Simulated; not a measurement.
Lattice thermal conductivity (direction average) of Si (diamond, Fd-3m) from the phonon Boltzmann equation with three-phonon and isotope scattering, DFT at the r2SCAN level; third-order constants from a 54-atom supercell out to 5.0 Å, harmonic mesh 6×6×6, k mesh 6×6×6, scattering mesh 17×17×17.

```csv
T (K),κ (W/m/K)
200,253
250,188
300,151
400,110
500,86.6
600,71.9
800,?
1000,43.2
```

Fit a power law y = A x^b to κ (y) against T (x) over the rows shown, predict the withheld row, and say how far to trust it.

With u = ln x and v = ln y, the means are 6.005 and 4.713, Σ(u−ū)(v−v̄) = -2.004 and Σ(u−ū)² = 1.837, so the slope is -1.09 and the intercept 11.26. The largest residual of the fit is 12. At x = 800 it predicts 53.1; the computed value is 53.9, so the interpolation misses by -0.8 (-1.6 %). The form of the fit is imposed, not derived, and one withheld row is a single test of it.

Computed at 300 K against measurement: lattice thermal conductivity 151 computed, 146 measured W/(m K) (+3 %; Plata, Jose J., Usanmaz, Demet, Nath, Pinku et al., arXiv (Cornell University) (2016), arXiv:1611.05481).  

Supercell, cutoff and meshes were set by a common rule and not converged for this crystal in particular.

Whether this phase is the stable one at each condition was not tested.
